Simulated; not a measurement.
**H2O (triplet): one geometry, many settings at distance H1–H2 along a hydrogen transfer = 0.817 Å**

What do other methods and options give for H2O (triplet) at this geometry, and how long do they take?

The runs use an electronic-structure code, Gaussian basis; the settings change from run to run.

10 further runs of the same task are left out: 1 for a mislabelled method, 6 that didn't finish, 3 set aside as unsound or not needed.

### Step 1. The system

The geometry derives from fragments relaxed apart (PBE0/def2-TZVP) and kept rigid, so it is no stationary point. A hydrogen atom is moved between rigid fragments.

3 atoms, charge 0, spin multiplicity 3.

Atoms are counted from 1 here; the program's logs count them from 0.

Bond lengths: H1–H2 0.817 Å.

### Step 2. CISDT/6-31G

Contents of in.yaml:

```yaml
crystal:
  periodic: [false, false, false]
  atoms:
    - {symbol: H, position_ang: [0.000000, 0.000000, -1.017667]}
    - {symbol: H, position_ang: [0.000000, 0.000000, -0.200667]}
    - {symbol: O, position_ang: [0.000000, 0.000000, 1.218333]}
basis:
  gaussian: {orbitals: 6-31G}
magnetization: {spin_polarized: false, initial_magnetization: 2}
correlation: {active_space: {ras: {orbitals: [3, 2, 7], electrons: 8, max_holes: 3, max_particles: 3}, fixed_orbitals: true}}
scf: {lower_state_search: off}
output: {forces: true}
```

The run is started by

```sh
$ dft run in.yaml --threads 1 --pin off --events-out ev --progress --plain --max-ram 2393MiB
```

What it wrote:

```text
Functional definition: HF
  name "HF"
  cite "Fock, Z. Phys. 61, 126 (1930) doi:10.1007/BF01340294"
  parent pbe
  exchange = exact_x
  correlation = 0
these checks for a lower state are left out or cut short: starts, cluster_reference, orbital_swaps, neighbouring_geometries, increment
139 factors; integrals over basis functions are off by at most 1.2e-3 eV
mean field evaluation 1: about -2063.0157 eV, gradient 9.0e0 eV
mean field evaluation 2: about -2063.0163 eV, gradient 9.0e0 eV
mean field evaluation 4: about -2064.2820 eV, gradient 2.4e0 eV
mean field evaluation 8: about -2064.4149 eV, gradient 7.1e-4 eV
mean field -2064.41492263 eV, -75.8658490958 hartree, gradient 2.3e-6 eV, S^2 2.000000; 0 other end points of the search recorded, 0 dependent functions left out
reference -2064.41492263 eV, -75.8658490958 hartree; 6, 4 occupied and 7, 9 virtual orbitals, 139 factors
state -2066.98705665 eV, -75.9603732777 hartree
the calculation of the forces begins
mean field evaluation 16: about -2064.4149 eV, gradient 2.3e-6 eV
Total energy: -2066.98705665 eV, -75.9603732777 hartree
Atom 0 at     0.000000     0.000000    -1.017667 Å, force     0.000000     0.000000     0.856195 eV/Å
Atom 1 at     0.000000     0.000000    -0.200667 Å, force    -0.000000     0.000000    -2.575324 eV/Å
Atom 2 at     0.000000     0.000000     1.218333 Å, force     0.000000    -0.000000     1.719129 eV/Å
Dipole moment:    -0.000000     0.000000    -0.084342 e Å
Checks for a lower state left out: starts, cluster_reference, orbital_swaps, neighbouring_geometries, increment
```

Run time: 0.69 s. Hardware: 1 thread of Arm Neoverse V1, shared host.

From the report: 7,600 determinants.

### Step 3. CCSD on UHF/def2-SVP

Contents of in.yaml:

```yaml
crystal:
  periodic: [false, false, false]
  atoms:
    - {symbol: H, position_ang: [0.000000, 0.000000, -1.017667]}
    - {symbol: H, position_ang: [0.000000, 0.000000, -0.200667]}
    - {symbol: O, position_ang: [0.000000, 0.000000, 1.218333]}
basis:
  gaussian: {orbitals: def2-SVP}
magnetization: {spin_polarized: true, initial_magnetization: 2}
correlation: {method: ccsd, electrons: outside_noble_gas, diis_vectors: 1}
scf: {lower_state_search: full}
output: {forces: true}
```

The command is unchanged.

What it wrote, cut to the lines that bear on the results:

```text
Functional definition: HF
  name "HF"
  cite "Fock, Z. Phys. 61, 126 (1930) doi:10.1007/BF01340294"
  parent pbe
[...]
232 factors; integrals over basis functions are off by at most 1.5e-3 eV
[...]
mean field -2063.05315858 eV, -75.8158051901 hartree, gradient 8.4e-7 eV, S^2 2.023167; 11 other end points of the search recorded, 0 dependent functions left out
determinant -2063.05315858 eV, -75.8158051901 hartree, with singles and doubles -2067.46132255 eV, -75.9778022280 hartree
determinant -2062.61049486 eV, -75.7995375984 hartree, with singles and doubles -2066.85991890 eV, -75.9557010518 hartree
1 core orbitals not correlated: weight in the atoms' cores, before any rotation towards them, 1.000 or more for the frozen orbitals, at most 0.000 for the correlated occupied ones
reference -2063.05315858 eV, -75.8158051901 hartree; 5, 3 occupied and 18, 20 virtual orbitals, 232 factors
second order -3.73618731 eV of doubles, -0.00000000 eV of singles
cycle   1  -4.40799929 eV  change    1.6e-4 eV  update   6.3e-4
[...]
cycle  13  -4.40840660 eV  change    2.9e-7 eV  update   1.4e-7
[...]
Total energy: -2067.46156518 eV, -75.9778111446 hartree
Atom 0 at     0.000000     0.000000    -1.017667 Å, force    -0.000000     0.000000     0.589672 eV/Å
Atom 1 at     0.000000     0.000000    -0.200667 Å, force    -0.000000    -0.000000    -1.802027 eV/Å
Atom 2 at     0.000000     0.000000     1.218333 Å, force    -0.000000     0.000000     1.212355 eV/Å
Dipole moment:     0.000000    -0.000000    -0.064147 e Å
```

It took 0.75 s on 1 thread of Arm Neoverse V1, shared host.

From the report: ⟨S²⟩ of the determinant 2.023 (pure triplet: 2.00); correlation -4.4084 eV; T1 0.017; largest double amplitude 0.06.

### Step 4. MRCISD+Q(relaxed)(4,3)/6-31G

Contents of in.yaml:

```yaml
crystal:
  periodic: [false, false, false]
  atoms:
    - {symbol: H, position_ang: [0.000000, 0.000000, -1.017667]}
    - {symbol: H, position_ang: [0.000000, 0.000000, -0.200667]}
    - {symbol: O, position_ang: [0.000000, 0.000000, 1.218333]}
basis:
  gaussian: {orbitals: 6-31G}
magnetization: {spin_polarized: false, initial_magnetization: 2}
correlation: {method: fic_mrcisd_q_relaxed, electrons: valence, active_space: {window: {electrons: 4, orbitals: 3}}}
```

Same command.

What it wrote, cut to the lines that bear on the results:

```text
Functional definition: HF
  name "HF"
  cite "Fock, Z. Phys. 61, 126 (1930) doi:10.1007/BF01340294"
  parent pbe
[...]
139 factors; integrals over basis functions are off by at most 1.2e-3 eV
[...]
mean field -2064.41492263 eV, -75.8658490958 hartree, gradient 2.3e-6 eV, S^2 2.000000; 9 other end points of the search recorded, 0 dependent functions left out
reference -2064.41492263 eV, -75.8658490958 hartree; 6, 4 occupied and 7, 9 virtual orbitals, 139 factors
state -2064.41492263 eV, -75.8658490958 hartree
contracted CI cycle   1: correlation 0.00000000 eV, 0.0000000000 hartree, residual 1.39e1 eV
contracted CI cycle   2: correlation -2.33409051 eV, -0.0857762440 hartree, residual 2.77e0 eV
contracted CI cycle   3: correlation -2.47892109 eV, -0.0910986696 hartree, residual 1.05e0 eV
contracted CI cycle   4: correlation -2.50339526 eV, -0.0919980789 hartree, residual 3.95e-1 eV
contracted CI cycle   5: correlation -2.50831634 eV, -0.0921789251 hartree, residual 1.72e-1 eV
contracted CI cycle   6: correlation -2.50897449 eV, -0.0922031118 hartree, residual 4.85e-2 eV
contracted CI cycle   7: correlation -2.50901102 eV, -0.0922044543 hartree, residual 1.05e-2 eV
contracted CI cycle   8: correlation -2.50901276 eV, -0.0922045183 hartree, residual 1.99e-3 eV
contracted CI cycle   9: correlation -2.50901283 eV, -0.0922045208 hartree, residual 4.59e-4 eV
state -2064.41492263 eV, -75.8658490958 hartree; corrected -2067.04706280 eV, -75.9625784632 hartree
WARN: 1 active orbitals are nearly empty or full. The corrections depend on them more than the energy does, and are more stable in an active space without them
Total energy: -2067.04706280 eV, -75.9625784632 hartree
```

Wall time 0.36 s (1 thread of Arm Neoverse V1, shared host).

From the report: 2 determinants; active occupations 2.00, 1.00, 1.00. The report marks this result as in doubt.

### Step 5. CCSDT/6-31G

in.yaml, as its differences from that of step 4:

```diff
@@ -9,2 +9,6 @@
 magnetization: {spin_polarized: false, initial_magnetization: 2}
-correlation: {method: fic_mrcisd_q_relaxed, electrons: valence, active_space: {window: {electrons: 4, orbitals: 3}}}
+hamiltonian: {xc: {name: r2SCAN}}
+correlation: {method: ccsdt, electrons: valence, diis_vectors: 4}
+accuracy: high
+scf: {lower_state_search: off}
+output: {forces: true}
```

Same command.

What it wrote, cut to the lines that bear on the results:

```text
Functional definition: r2SCAN
  name "r2SCAN"
  cite "Furness, Kaplan, Ning, Perdew & Sun, J. Phys. Chem. Lett. 11, 8208 (2020) doi:10.1021/acs.jpclett.0c02405"
  cite "Furness, Kaplan, Ning, Perdew & Sun, J. Phys. Chem. Lett. 11, 9248 (2020) doi:10.1021/acs.jpclett.0c03077"
  parent r2scan
[...]
222 factors; integrals over basis functions are off by at most 4.4e-9 eV
[...]
mean field -2072.81475222 eV, -76.1745371398 hartree, gradient 2.9e-8 eV, S^2 2.000000; 0 other end points of the search recorded, 0 dependent functions left out
1 core orbitals not correlated: weight in the atoms' cores, before any rotation towards them, 1.000 or more for the frozen orbitals, at most 0.000 for the correlated occupied ones
reference -2064.00706375 eV, -75.8508605585 hartree; 5, 3 occupied and 7, 9 virtual orbitals, 222 factors
second order -2.33130644 eV of doubles, -0.31447103 eV of singles
cycle   1  -2.83942042 eV  change   -1.9e-1 eV  update   4.0e-2
[...]
cycle  25  -3.01918232 eV  change  -3.8e-10 eV  update  9.0e-10
[...]
Total energy: -2067.02624606 eV, -75.9618134622 hartree
Atom 0 at     0.000000     0.000000    -1.017667 Å, force     0.000000     0.000000     0.819775 eV/Å
Atom 1 at     0.000000     0.000000    -0.200667 Å, force     0.000000    -0.000000    -2.565164 eV/Å
Atom 2 at     0.000000     0.000000     1.218333 Å, force    -0.000000     0.000000     1.745389 eV/Å
Dipole moment:     0.000000    -0.000000    -0.083534 e Å
Checks for a lower state left out: starts, cluster_reference, orbital_swaps, neighbouring_geometries, increment
```

Run time: 5.5 s. Hardware: 1 thread of Arm Neoverse V1, shared host.

From the report: correlation -3.0192 eV; T1 0.029; largest double amplitude 0.08. The orbitals are Kohn-Sham ones, so correlation energy and T1 don't compare with those on Hartree-Fock orbitals.

### Step 6. All runs side by side

Where basis and cores are those of an earlier FCI/6-31G run (-2067.0389 eV), and the state is the same kind, the miss against it is given. † marks a result that the program doubts.

| level | correlated | functions | energy (eV) | from FCI (meV) | time |
| --- | --- | --- | --- | --- | --- |
| CISDT/6-31G | outside noble gas | 13 | -2066.9871 | 51.9 | 0.69 s |
| CCSD on UHF/def2-SVP | outside noble gas | 24 | -2067.4616 |  | 0.75 s |
| MRCISD+Q(relaxed)(4,3)/6-31G † | valence | 13 | -2067.0471 |  | 0.36 s |
| CCSDT/6-31G (on r2SCAN orbitals) | valence | 13 | -2067.0262 | 12.7 | 5.5 s |

### Step 7. What came out

```
quantity                                    value
    runs                                        4
quickest   MRCISD+Q(relaxed)(4,3)/6-31G †, 0.36 s
 slowest  CCSDT/6-31G (on r2SCAN orbitals), 5.5 s
```

**Reading.** Total energies in different bases, with other cores or another treatment of relativity can't be set against each other. CCSDT/6-31G (on r2SCAN orbitals) took 15 times as long as MRCISD+Q(relaxed)(4,3)/6-31G †; the jobs differ in more than the method. Among the correlated runs with a miss given, it spans +13 to +52 meV. Cores frozen from Kohn-Sham orbitals shift the total energy.
